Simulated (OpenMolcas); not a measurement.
# N2O (nitrous oxide) at PW6B95/cc-pVDZ

Aim: the vertical ionisation energy of N2O (nitrous oxide) at PW6B95/cc-pVDZ, from 2 runs. 

The calculation is run with OpenMolcas 26.06.

**What was measured.**

From NIST CCCBDB, for the gas: dipole moment 0.17 D.

The results are compared with them further down.

**1. Starting point**

N2O: 3 atoms, total charge 0, spin state singlet. SMILES: `N#[N+][O-]`. The shape is that of a PBE0-D4/def2-TZVP optimisation.

Bond lengths: N1–N2 1.118 Å, N2–O3 1.174 Å. Angles: N1–N2–O3 180.0°.

**2. A single-point energy at PW6B95/cc-pVDZ**

Contents of geom.xyz:

```xyz
3

N     -0.511700     1.001300    -0.167900
N     -0.008400     0.016500    -0.002800
O      0.520100    -1.017800     0.170700
```

Contents of job.inp:

```
* N2O Kohn-Sham DFT

&GATEWAY
 BASLIB=$CurrDir
 COORD=geom.xyz
 BASIS=cc-pVDZ
 GROUP=NoSym

&SEWARD

&SCF
 KSDFT=HYB_MGGA_XC_PW6B95
 PRORBITALS=0
```

The basis set cc-pVDZ is read from a file made from the Basis Set Exchange's data (not shown).

On the command line:

```console
$ export MOLCAS_MEM=1860
$ pymolcas job.inp > job.log
```

Standard output (excerpt; [...] marks lines left out):

```text
--- Start Module: gateway ---
[...]
--- Stop Module: gateway /rc=_RC_ALL_IS_WELL_ ---
--- Start Module: seward ---
[...]
      Basis functions           42
--- Stop Module: seward /rc=_RC_ALL_IS_WELL_ ---
--- Start Module: scf ---
[...]
       Convergence after  14 Iterations
[...]
::    Total KS-DFT energy                            -184.8934009111
[...]
      Total spin, S                                     0.0000000000
[...]
      Total electronic charge=   22.000000
      Total            charge=   -0.000000
[...]
      Dipole Moment (debye):
      Origin of the operator (angstrom)=    0.0235   -0.0461    0.0077
                   X= -2.4347E-02               Y=  4.7786E-02               Z= -8.0889E-03           Total=  5.4237E-02
      Quadrupole Moment (debye*angstrom):
[...]
--- Stop Module: scf /rc=_RC_ALL_IS_WELL_ ---
[...]
```

Wall time 3 s (1 thread of Arm Neoverse V2, shared host); peak memory 0.38 GiB.

**3. The doublet cation**

geom.xyz is that of step 2.

Contents of job.input:

```
* N2O Kohn-Sham DFT

&GATEWAY
  BasLib = $CurrDir
  Coord = geom.xyz
  Basis = cc-pVDZ
  Group = NoSym

&SEWARD

&SCF
  UHF
  Charge = 1
  Spin = 2
  KSDFT = HYB_MGGA_XC_PW6B95
  PrOrbitals = 0
```

The basis set cc-pVDZ is read from a file made from the Basis Set Exchange's data (not shown).

On the command line:

```console
$ export MOLCAS_MEM=1860
$ pymolcas job.input > job.log
```

Standard output (excerpt; [...] marks lines left out):

```text
--- Start Module: gateway ---
[...]
--- Stop Module: gateway /rc=_RC_ALL_IS_WELL_ ---
--- Start Module: seward ---
[...]
      Basis functions           42
--- Stop Module: seward /rc=_RC_ALL_IS_WELL_ ---
--- Start Module: scf ---
[...]
       Convergence after  24 Iterations
[...]
::    Total KS-DFT energy                            -184.4234386879
[...]
      Total spin, S                                     0.5093412530
[...]
      Total electronic charge=   21.000000
      Total            charge=    1.000000
[...]
      Dipole Moment (debye):
      Origin of the operator (angstrom)=    0.0235   -0.0461    0.0077
                   X= -9.0865E-02               Y=  1.7793E-01               Z= -2.9903E-02           Total=  2.0202E-01
      Center of Charge (angstrom)
[...]
--- Stop Module: scf /rc=_RC_ALL_IS_WELL_ ---
[...]
```

Run time: 6 s. Hardware: 1 thread of Arm Neoverse V2, shared host; peak memory 0.38 GiB.

**4. What came out**

At PW6B95/cc-pVDZ:

| quantity | value |
| --- | --- |
| singlet N2O: total energy | -184.89340 Eh |
| singlet N2O: dipole moment | 0.05 D |
| singlet N2O: HOMO energy | -9.63 eV |
| singlet N2O: LUMO energy | 0.25 eV |
| singlet N2O: HOMO–LUMO gap | 9.88 eV |
| doublet cation: total energy | -184.42344 Eh |
| doublet cation: HOMO energy (highest over α and β) | -19.65 eV |
| doublet cation: LUMO energy (lowest over α and β) | -15.96 eV |
| doublet cation: ⟨S²⟩ | 0.769 |
| vertical ionisation energy (to the doublet cation) | 12.788 eV |

What this shows: This program's gradients are faulty for this kind of reference, so any forces in the log (doublet cation) can't be trusted; the energy can. Removing an electron at fixed nuclei costs 12.79 eV (1234 kJ/mol). The negative HOMO energy of the first species, 9.63 eV, lies 3.16 eV below that difference. Mulliken charges (singlet N2O) run from -0.26 on O3 to +0.35 on N2. At PW6B95/cc-pVDZ: Experiment gives 0.17 D for the dipole moment (NIST CCCBDB), so the computed value is 0.12 D (68 %) too low.
